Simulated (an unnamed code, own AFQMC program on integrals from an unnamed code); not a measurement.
**SO+ (quartet): AFQMC on the coupled-cluster ladder, 6-31G**

How near does AFQMC come to the top of the ladder for SO+ (quartet)?

The runs use the unnamed code, Gaussian basis, and an in-house AFQMC program on its integrals; all values are calculated; 6-31G, frozen cores.

Plan: Full CI; PBE (unrestricted); r2SCAN (unrestricted); PBE0 (unrestricted); B3LYP (unrestricted); wB97M-V (unrestricted); B2PLYP (unrestricted); CCSD(T) on UHF; Full CI; Full CI (sextet); CCSDT(Q) on UHF; CCSDTQ on UHF; CCSD(T) on UHF; CCSD(T) on UHF; Phaseless AFQMC, CISD trial on UHF; Phaseless AFQMC, single-determinant trial on UHF; Free-projection AFQMC, CISD trial on UHF; Free-projection AFQMC, CISD trial on UHF; Phaseless AFQMC, CISD trial on UHF; Phaseless AFQMC, first-order trial on UHF.

2 further runs of the same task are left out: 2 that didn't finish.

**1. The geometry**

The geometry is a PBE0/def2-TZVP stationary point (not a proven minimum).

2 atoms, charge 1, spin multiplicity 4.

Atoms are counted from 1 here; the program's logs count them from 0.

Bond lengths: O1–S2 1.643 Å.

**2. Full CI**

File in.yaml:

```yaml
crystal:
  periodic: [false, false, false]
  atoms:
    - {symbol: O, position_ang: [0.000000, 0.000000, 0.000000]}
    - {symbol: S, position_ang: [0.000000, 0.000000, 1.642500]}
basis:
  gaussian: {orbitals: 6-31G}
total_charge: 1
magnetization: {spin_polarized: false, initial_magnetization: 3}
correlation: {method: fci, electrons: outside_noble_gas}
```

Started as:

```sh
$ dft run in.yaml --threads 1 --pin off --events-out ev --progress --plain --max-ram 1843MiB
```

What it wrote, cut to the lines that bear on the results:

```text
Functional definition: HF
  name "HF"
  cite "Fock, Z. Phys. 61, 126 (1930) doi:10.1007/BF01340294"
  parent pbe
[...]
390 factors; integrals over basis functions are off by at most 2.7e-8 eV
[...]
mean field -12839.42614355 eV, -471.8402079000 hartree, gradient 5.0e-6 eV, S^2 3.750000; 17 other end points of the search recorded, 0 dependent functions left out
[...]
determinant -12839.42614355 eV, -471.8402079000 hartree, with singles and doubles -12843.23544190 eV, -471.9801970324 hartree
determinant -12837.10509060 eV, -471.7549107771 hartree, with singles and doubles -12841.71327411 eV, -471.9242583975 hartree
determinant -12837.07786288 eV, -471.7539101770 hartree, with singles and doubles -12841.70314703 eV, -471.9238862345 hartree
6 core orbitals not correlated: weight in the atoms' cores, before any rotation towards them, 1.000 or more for the frozen orbitals, at most 0.000 for the correlated occupied ones
reference -12839.42614355 eV, -471.8402079000 hartree; 7, 4 occupied and 9, 12 virtual orbitals, 390 factors
state -12843.35513745 eV, -471.9845957626 hartree
Total energy: -12843.35513745 eV, -471.9845957626 hartree
```

Wall time 2.3 min (1 thread of Arm Neoverse V1, shared host); peak memory 0.7 GiB.

From the report: 5,205,200 determinants, symmetry B2.

**3. PBE (unrestricted)**

File in.yaml:

```yaml
crystal:
  periodic: [false, false, false]
  atoms:
    - {symbol: O, position_ang: [0.000000, 0.000000, 0.000000]}
    - {symbol: S, position_ang: [0.000000, 0.000000, 1.642500]}
basis:
  gaussian: {orbitals: 6-31G}
total_charge: 1
magnetization: {spin_polarized: true, initial_magnetization: 3}
hamiltonian: {xc: {name: PBE}}
output: {orbitals: {seedname: orbitals}}
```

The command is unchanged.

What it wrote:

```text
Functional definition: PBE
  name "PBE"
  cite "Perdew, Burke & Ernzerhof, Phys. Rev. Lett. 77, 3865 (1996) doi:10.1103/PhysRevLett.77.3865"
  parent pbe
  parameter kappa = 0.804
  parameter beta = 0.06672455060314922
  exchange = pbe_x(kappa = kappa, mu = beta*pi^2/3)
  correlation = pbe_c(beta = beta)
220 factors; integrals over basis functions are off by at most 1.8e-4 eV
mean field evaluation 1: about -12837.8273 eV, gradient 6.5e1 eV
mean field evaluation 2: about -12659.5163 eV, gradient 1.3e2 eV
mean field evaluation 4: about -12856.8119 eV, gradient 1.8e1 eV
mean field evaluation 8: about -12858.8664 eV, gradient 1.6e-1 eV
mean field evaluation 16: about -12837.8273 eV, gradient 6.5e1 eV
mean field evaluation 32: about -12858.8666 eV, gradient 1.1e-5 eV
mean field -12858.86663867 eV, -472.5546329183 hartree, gradient 8.3e-5 eV, S^2 3.752447; 4 other end points of the search recorded, 0 dependent functions left out
reference -12858.86665766 eV, -472.5546336162 hartree; 13, 10 occupied and 9, 12 virtual orbitals, 220 factors
Total energy: -12858.86665766 eV, -472.5546336162 hartree
```

Run time: 1.1 s. Hardware: 1 thread of Arm Neoverse V1, shared host.

From the report: ⟨S²⟩ of the determinant 3.752 (pure quartet: 3.75).

**4. r2SCAN (unrestricted)**

in.yaml, as its differences from that of step 3:

```diff
@@ -9,3 +9,2 @@
 magnetization: {spin_polarized: true, initial_magnetization: 3}
-hamiltonian: {xc: {name: PBE}}
-output: {orbitals: {seedname: orbitals}}
+hamiltonian: {xc: {name: r2SCAN}}
```

Same command.

What it wrote, cut to the lines that bear on the results:

```text
Functional definition: r2SCAN
  name "r2SCAN"
  cite "Furness, Kaplan, Ning, Perdew & Sun, J. Phys. Chem. Lett. 11, 8208 (2020) doi:10.1021/acs.jpclett.0c02405"
  cite "Furness, Kaplan, Ning, Perdew & Sun, J. Phys. Chem. Lett. 11, 9248 (2020) doi:10.1021/acs.jpclett.0c03077"
  parent r2scan
[...]
220 factors; integrals over basis functions are off by at most 1.8e-4 eV
[...]
mean field -12863.83310140 eV, -472.7371470573 hartree, gradient 5.6e-5 eV, S^2 3.756081; 4 other end points of the search recorded, 0 dependent functions left out
reference -12863.83310739 eV, -472.7371472774 hartree; 13, 10 occupied and 9, 12 virtual orbitals, 220 factors
Total energy: -12863.83310739 eV, -472.7371472774 hartree
```

It took 2.7 s on 1 thread of Arm Neoverse V1, shared host.

From the report: ⟨S²⟩ of the determinant 3.756 (pure quartet: 3.75).

**5. PBE0 (unrestricted)**

in.yaml, as its differences from that of step 4:

```diff
@@ -9,2 +9,3 @@
 magnetization: {spin_polarized: true, initial_magnetization: 3}
-hamiltonian: {xc: {name: r2SCAN}}
+hamiltonian: {xc: {name: PBE0}}
+output: {orbitals: {seedname: orbitals}}
```

Launched as before.

What it wrote, cut to the lines that bear on the results:

```text
Functional definition: PBE0
  name "PBE0"
  cite "Adamo & Barone, J. Chem. Phys. 110, 6158 (1999) doi:10.1063/1.478522"
  cite "Perdew, Burke & Ernzerhof, Phys. Rev. Lett. 77, 3865 (1996) doi:10.1103/PhysRevLett.77.3865"
  parent pbe
[...]
220 factors; integrals over basis functions are off by at most 1.8e-4 eV
[...]
mean field -12859.52988984 eV, -472.5790069493 hartree, gradient 8.6e-6 eV, S^2 3.754757; 4 other end points of the search recorded, 0 dependent functions left out
reference -12859.52990406 eV, -472.5790074719 hartree; 13, 10 occupied and 9, 12 virtual orbitals, 220 factors
Total energy: -12859.52990406 eV, -472.5790074719 hartree
```

Wall time 1.3 s (1 thread of Arm Neoverse V1, shared host).

From the report: ⟨S²⟩ of the determinant 3.755 (pure quartet: 3.75).

**6. B3LYP (unrestricted)**

in.yaml, as its differences from that of step 5:

```diff
@@ -9,3 +9,2 @@
 magnetization: {spin_polarized: true, initial_magnetization: 3}
-hamiltonian: {xc: {name: PBE0}}
-output: {orbitals: {seedname: orbitals}}
+hamiltonian: {xc: {name: B3LYP}}
```

The command is unchanged.

What it wrote, cut to the lines that bear on the results:

```text
Functional definition: B3LYP
  name "B3LYP"
  cite "Stephens, Devlin, Chabalowski & Frisch, J. Phys. Chem. 98, 11623 (1994) doi:10.1021/j100096a001"
  cite "Becke, Phys. Rev. A 38, 3098 (1988) doi:10.1103/PhysRevA.38.3098"
  cite "Lee, Yang & Parr, Phys. Rev. B 37, 785 (1988) doi:10.1103/PhysRevB.37.785"
  cite "Vosko, Wilk & Nusair, Can. J. Phys. 58, 1200 (1980) doi:10.1139/p80-159"
[...]
220 factors; integrals over basis functions are off by at most 1.8e-4 eV
[...]
mean field -12865.88742602 eV, -472.8126420946 hartree, gradient 2.0e-5 eV, S^2 3.754487; 4 other end points of the search recorded, 0 dependent functions left out
reference -12865.88756050 eV, -472.8126470365 hartree; 13, 10 occupied and 9, 12 virtual orbitals, 220 factors
Total energy: -12865.88756050 eV, -472.8126470365 hartree
```

Run time: 1.3 s. Hardware: 1 thread of Arm Neoverse V1, shared host.

From the report: ⟨S²⟩ of the determinant 3.754 (pure quartet: 3.75).

**7. wB97M-V (unrestricted)**

in.yaml, as its differences from that of step 6:

```diff
@@ -9,2 +9,3 @@
 magnetization: {spin_polarized: true, initial_magnetization: 3}
-hamiltonian: {xc: {name: B3LYP}}
+hamiltonian: {xc: {name: wB97M-V}}
+output: {orbitals: {seedname: orbitals}}
```

The command is unchanged.

What it wrote, cut to the lines that bear on the results:

```text
Functional definition: wB97M-V
  name "wB97M-V"
  cite "Mardirossian & Head-Gordon, J. Chem. Phys. 144, 214110 (2016) doi:10.1063/1.4952647"
  cite "Becke, J. Chem. Phys. 107, 8554 (1997) doi:10.1063/1.475007"
  cite "Vydrov & Van Voorhis, J. Chem. Phys. 133, 244103 (2010) doi:10.1063/1.3521275"
  # Of w^i u^j: cxij and so on, Table III.
[...]
  gx(w, u) = 1 - cx + cx01*u + cx10*w
  gss(w, u) = css00 + css04*u^4 + css10*w + css20*w^2 + css43*w^4*u^3
  gos(w, u) = cos00 + cos10*w + (cos20 + cos21*u)*w^2 + (cos60 + cos61*u)*w^6
[...]
      + integral(e_c_pw_mod_opposite_spin*gos(b97_w_opposite, b97_u_opposite)) + vv10(b, c)
220 factors; integrals over basis functions are off by at most 1.8e-4 eV
86 factors; integrals over basis functions are off by at most 2.0e-6 eV
[...]
mean field -12864.29505515 eV, -472.7541235446 hartree, gradient 2.4e-5 eV, S^2 3.754147; 4 other end points of the search recorded, 0 dependent functions left out
reference -12864.29507709 eV, -472.7541243505 hartree; 13, 10 occupied and 9, 12 virtual orbitals, 220 factors
Total energy: -12864.29507709 eV, -472.7541243505 hartree
```

It took 5.5 s on 1 thread of Arm Neoverse V1, shared host.

From the report: ⟨S²⟩ of the determinant 3.754 (pure quartet: 3.75).

**8. B2PLYP (unrestricted)**

in.yaml, as its differences from that of step 7:

```diff
@@ -9,3 +9,3 @@
 magnetization: {spin_polarized: true, initial_magnetization: 3}
-hamiltonian: {xc: {name: wB97M-V}}
-output: {orbitals: {seedname: orbitals}}
+hamiltonian: {xc: {name: B2PLYP}}
+correlation: {electrons: outside_noble_gas}
```

The command is unchanged.

What it wrote, cut to the lines that bear on the results:

```text
Functional definition: B2PLYP
  name "B2PLYP"
  cite "Grimme, J. Chem. Phys. 124, 034108 (2006) doi:10.1063/1.2148954"
  cite "Becke, Phys. Rev. A 38, 3098 (1988) doi:10.1103/PhysRevA.38.3098"
  cite "Lee, Yang & Parr, Phys. Rev. B 37, 785 (1988) doi:10.1103/PhysRevB.37.785"
[...]
220 factors; integrals over basis functions are off by at most 1.8e-4 eV
[...]
mean field -12857.97634788 eV, -472.5219153351 hartree, gradient 2.6e-6 eV, S^2 3.758914; 5 other end points of the search recorded, 0 dependent functions left out
6 core orbitals not correlated: weight in the atoms' cores, before any rotation towards them, 1.000 or more for the frozen orbitals, at most 0.000 for the correlated occupied ones
reference -12857.97643292 eV, -472.5219184602 hartree; 7, 4 occupied and 9, 12 virtual orbitals, 220 factors
second order -4.46178356 eV of doubles, -0.00000000 eV of singles
Total energy: -12859.18111448 eV, -472.5661896910 hartree
```

Run time: 2 s. Hardware: 1 thread of Arm Neoverse V1, shared host.

From the report: ⟨S²⟩ of the determinant 3.759 (pure quartet: 3.75).

**9. CCSD(T) on UHF**

in.yaml, as its differences from that of step 8:

```diff
@@ -9,3 +9,2 @@
 magnetization: {spin_polarized: true, initial_magnetization: 3}
-hamiltonian: {xc: {name: B2PLYP}}
-correlation: {electrons: outside_noble_gas}
+correlation: {method: ccsd_t, electrons: outside_noble_gas, hamiltonian_folder: ham}
```

Same command.

What it wrote, cut to the lines that bear on the results:

```text
Functional definition: HF
  name "HF"
  cite "Fock, Z. Phys. 61, 126 (1930) doi:10.1007/BF01340294"
  parent pbe
[...]
220 factors; integrals over basis functions are off by at most 1.8e-4 eV
[...]
mean field -12839.56841796 eV, -471.8454363879 hartree, gradient 3.2e-6 eV, S^2 3.765281; 13 other end points of the search recorded, 0 dependent functions left out
determinant -12839.56841796 eV, -471.8454363879 hartree, with singles and doubles -12843.23712213 eV, -471.9802587796 hartree
determinant -12837.42730197 eV, -471.7667518265 hartree, with singles and doubles -12841.74455740 eV, -471.9254080374 hartree
determinant -12837.40556727 eV, -471.7659530910 hartree, with singles and doubles -12841.72656305 eV, -471.9247467572 hartree
determinant -12835.57253715 eV, -471.6985904767 hartree, with singles and doubles -12838.20628942 eV, -471.7953790873 hartree
6 core orbitals not correlated: weight in the atoms' cores, before any rotation towards them, 1.000 or more for the frozen orbitals, at most 0.000 for the correlated occupied ones
reference -12839.56841796 eV, -471.8454363879 hartree; 7, 4 occupied and 9, 12 virtual orbitals, 220 factors
second order -3.26129801 eV of doubles, -0.00000000 eV of singles
cycle   1  -3.66868164 eV  change    2.3e-5 eV  update   1.2e-3
[...]
cycle   8  -3.66981807 eV  change    6.3e-6 eV  update   4.1e-6
perturbative correction -0.07846594 eV, -0.0028835701 hartree
Total energy: -12843.31670197 eV, -471.9831832846 hartree
```

Wall time 1.1 s (1 thread of Arm Neoverse V1, shared host).

From the report: ⟨S²⟩ of the determinant 3.765 (pure quartet: 3.75); correlation -3.7483 eV; T1 0.034; largest double amplitude 0.09.

This run also writes the integrals to the folder ham.

**10. Full CI**

File in.yaml:

```yaml
hamiltonian:
  integrals:
    folder: ../ham
correlation: {method: fci}
```

Launched as before.

What it wrote:

```text
Functional definition: HF
  name "HF"
  cite "Fock, Z. Phys. 61, 126 (1930) doi:10.1007/BF01340294"
  parent pbe
  exchange = exact_x
  correlation = 0
reference -12839.56841796 eV, -471.8454363879 hartree; 7, 4 occupied and 9, 12 virtual orbitals, 220 factors
state -12843.35572640 eV, -471.9846174060 hartree
Total energy: -12843.35572640 eV, -471.9846174060 hartree
```

Wall time 2.3 min (1 thread of Arm Neoverse V1, shared host); peak memory 0.69 GiB.

From the report: 5,205,200 determinants.

**11. Full CI (sextet)**

File in.yaml:

```yaml
crystal:
  periodic: [false, false, false]
  atoms:
    - {symbol: O, position_ang: [0.000000, 0.000000, 0.000000]}
    - {symbol: S, position_ang: [0.000000, 0.000000, 1.642500]}
basis:
  gaussian: {orbitals: 6-31G}
total_charge: 1
magnetization: {spin_polarized: false, initial_magnetization: 5}
correlation: {method: fci, electrons: outside_noble_gas}
```

Same command.

What it wrote, cut to the lines that bear on the results:

```text
Functional definition: HF
  name "HF"
  cite "Fock, Z. Phys. 61, 126 (1930) doi:10.1007/BF01340294"
  parent pbe
[...]
390 factors; integrals over basis functions are off by at most 2.7e-8 eV
[...]
mean field -12834.97204019 eV, -471.6765226204 hartree, gradient 1.9e-6 eV, S^2 8.750000; 7 other end points of the search recorded, 0 dependent functions left out
[...]
determinant -12834.97204019 eV, -471.6765226204 hartree, with singles and doubles -12837.08412068 eV, -471.7541401468 hartree
determinant -12833.96833264 eV, -471.6396370482 hartree, with singles and doubles -12836.44929415 eV, -471.7308107020 hartree
6 core orbitals not correlated: weight in the atoms' cores, before any rotation towards them, 1.000 or more for the frozen orbitals, at most 0.000 for the correlated occupied ones
reference -12834.97204019 eV, -471.6765226204 hartree; 8, 3 occupied and 8, 13 virtual orbitals, 390 factors
state -12837.10929076 eV, -471.7550651301 hartree
Total energy: -12837.10929076 eV, -471.7550651301 hartree
```

Run time: 25 s. Hardware: 1 thread of Arm Neoverse V1, shared host; peak memory 0.25 GiB.

From the report: 1,804,176 determinants, symmetry A1.

**12. CCSDT(Q) on UHF**

in.yaml, as its differences from that of step 11:

```diff
@@ -8,3 +8,3 @@
 total_charge: 1
-magnetization: {spin_polarized: false, initial_magnetization: 5}
-correlation: {method: fci, electrons: outside_noble_gas}
+magnetization: {spin_polarized: true, initial_magnetization: 3}
+correlation: {method: ccsdt_q, electrons: outside_noble_gas}
```

The command is unchanged.

What it wrote, cut to the lines that bear on the results:

```text
Functional definition: HF
  name "HF"
  cite "Fock, Z. Phys. 61, 126 (1930) doi:10.1007/BF01340294"
  parent pbe
[...]
390 factors; integrals over basis functions are off by at most 2.7e-8 eV
[...]
mean field -12839.56851085 eV, -471.8454398017 hartree, gradient 3.2e-6 eV, S^2 3.765282; 13 other end points of the search recorded, 0 dependent functions left out
determinant -12839.56851085 eV, -471.8454398017 hartree, with singles and doubles -12843.23724390 eV, -471.9802632543 hartree
determinant -12837.42740122 eV, -471.7667554739 hartree, with singles and doubles -12841.74468668 eV, -471.9254127883 hartree
determinant -12837.40566768 eV, -471.7659567811 hartree, with singles and doubles -12841.72669246 eV, -471.9247515129 hartree
determinant -12835.57263466 eV, -471.6985940600 hartree, with singles and doubles -12838.20641393 eV, -471.7953836632 hartree
6 core orbitals not correlated: weight in the atoms' cores, before any rotation towards them, 1.000 or more for the frozen orbitals, at most 0.000 for the correlated occupied ones
reference -12839.56851085 eV, -471.8454398017 hartree; 7, 4 occupied and 9, 12 virtual orbitals, 390 factors
second order -3.26134294 eV of doubles, -0.00000000 eV of singles
cycle   1  -3.39283716 eV  change   -1.3e-1 eV  update   7.9e-2
[...]
cycle  17  -3.77040381 eV  change    3.5e-7 eV  update   6.9e-7
perturbative correction -0.01590057 eV, -0.0005843353 hartree
Total energy: -12843.35481524 eV, -471.9845839214 hartree
```

It took 3.9 s on 1 thread of Arm Neoverse V1, shared host.

From the report: ⟨S²⟩ of the determinant 3.765 (pure quartet: 3.75); correlation -3.7863 eV; T1 0.032; largest double amplitude 0.10.

**13. CCSDTQ on UHF**

in.yaml, as its differences from that of step 12:

```diff
@@ -9,2 +9,2 @@
 magnetization: {spin_polarized: true, initial_magnetization: 3}
-correlation: {method: ccsdt_q, electrons: outside_noble_gas}
+correlation: {method: ccsdtq, electrons: outside_noble_gas}
```

The command is unchanged.

What it wrote, cut to the lines that bear on the results:

```text
Functional definition: HF
  name "HF"
  cite "Fock, Z. Phys. 61, 126 (1930) doi:10.1007/BF01340294"
  parent pbe
[...]
390 factors; integrals over basis functions are off by at most 2.7e-8 eV
[...]
mean field -12839.56851085 eV, -471.8454398017 hartree, gradient 3.2e-6 eV, S^2 3.765282; 13 other end points of the search recorded, 0 dependent functions left out
determinant -12839.56851085 eV, -471.8454398017 hartree, with singles and doubles -12843.23724390 eV, -471.9802632543 hartree
determinant -12837.42740122 eV, -471.7667554739 hartree, with singles and doubles -12841.74468668 eV, -471.9254127883 hartree
determinant -12837.40566768 eV, -471.7659567811 hartree, with singles and doubles -12841.72669246 eV, -471.9247515129 hartree
determinant -12835.57263466 eV, -471.6985940600 hartree, with singles and doubles -12838.20641393 eV, -471.7953836632 hartree
6 core orbitals not correlated: weight in the atoms' cores, before any rotation towards them, 1.000 or more for the frozen orbitals, at most 0.000 for the correlated occupied ones
reference -12839.56851085 eV, -471.8454398017 hartree; 7, 4 occupied and 9, 12 virtual orbitals, 390 factors
second order -3.26134294 eV of doubles, -0.00000000 eV of singles
cycle   1  -3.39283716 eV  change   -1.3e-1 eV  update   7.9e-2
[...]
cycle  19  -3.78650692 eV  change    1.1e-6 eV  update   1.2e-6
Total energy: -12843.35501777 eV, -471.9845913645 hartree
```

Run time: 44 s. Hardware: 1 thread of Arm Neoverse V1, shared host; peak memory 0.46 GiB.

From the report: ⟨S²⟩ of the determinant 3.765 (pure quartet: 3.75); correlation -3.7865 eV; T1 0.032; largest double amplitude 0.10.

**14. CCSD(T) on UHF**

File in.yaml:

```yaml
crystal:
  periodic: [false, false, false]
  atoms:
    - {symbol: O, position_ang: [0.000000, 0.000000, 0.000000]}
    - {symbol: S, position_ang: [0.000000, 0.000000, 1.642500]}
basis:
  gaussian: {orbitals: def2-TZVPP}
total_charge: 1
magnetization: {spin_polarized: true, initial_magnetization: 3}
correlation: {method: ccsd_t, electrons: outside_noble_gas}
```

The command is unchanged.

What it wrote, cut to the lines that bear on the results:

```text
Functional definition: HF
  name "HF"
  cite "Fock, Z. Phys. 61, 126 (1930) doi:10.1007/BF01340294"
  parent pbe
[...]
446 factors; integrals over basis functions are off by at most 1.1e-3 eV
[...]
mean field -12843.36396109 eV, -471.9849200253 hartree, gradient 4.9e-6 eV, S^2 3.797341; 11 other end points of the search recorded, 0 dependent functions left out
determinant -12843.36396109 eV, -471.9849200253 hartree, with singles and doubles -12852.24961214 eV, -472.3114616785 hartree
determinant -12840.89797114 eV, -471.8942965663 hartree, with singles and doubles -12850.49486572 eV, -472.2469759370 hartree
determinant -12838.56255289 eV, -471.8084715284 hartree, with singles and doubles -12846.90448382 eV, -472.1150318359 hartree
6 core orbitals not correlated: weight in the atoms' cores, before any rotation towards them, 1.000 or more for the frozen orbitals, at most 0.000 for the correlated occupied ones
reference -12843.36396109 eV, -471.9849200253 hartree; 7, 4 occupied and 60, 63 virtual orbitals, 446 factors
second order -8.00391719 eV of doubles, -0.00000000 eV of singles
cycle   1  -8.85045278 eV  change   -8.2e-1 eV  update   1.8e-2
[...]
cycle  10  -8.87988624 eV  change   -4.3e-7 eV  update   4.9e-6
perturbative correction -0.37354712 eV, -0.0137276034 hartree
Total energy: -12852.61739445 eV, -472.3249774290 hartree
```

Wall time 9 s (1 thread of Arm Neoverse V1, shared host).

From the report: ⟨S²⟩ of the determinant 3.797 (pure quartet: 3.75); correlation -9.2534 eV; T1 0.030; largest double amplitude 0.07.

(Continued in part 2 of 2.)
